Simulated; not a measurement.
We consider CaB6-type CaB6, described by PBE-D4 (PAW). The runs warned that an interatomic distance lies near a switch of the D4 dispersion term, which can move the cell.

Run with plane-wave cutoff 520 eV, 8×8×8 k mesh, Fermi–Dirac smearing 0.01 eV, scalar-relativistic PAW data made under PBE.

The cell is scaled about its equilibrium volume:

Shape and atoms are relaxed at each volume.

| V (Å³/atom) | P (GPa) | direct gap at Γ (eV) |
|---|---|---|
| 9.575 | 6.76 | 3.167 |
| 9.775 | 3.24 | 3.161 |
| 9.974 | 0.00 | 3.153 |
| 10.174 | -2.96 | 3.146 |
| 10.373 | -5.66 | 3.140 |

The band edges lie near X, not at Γ. The points of the 8×8×8 mesh leave 0.07 eV between them at the equilibrium volume, but this is no converged gap: the bands probably cross between the sampled points, which would make CaB6 a semimetal in PBE.

Measured, for comparison: band gap 1 eV (temperature not stated, no zero-point or thermal correction; as tabulated in Wu et al. (2004), arXiv:cond-mat/0401246).

The program is an electronic-structure code.
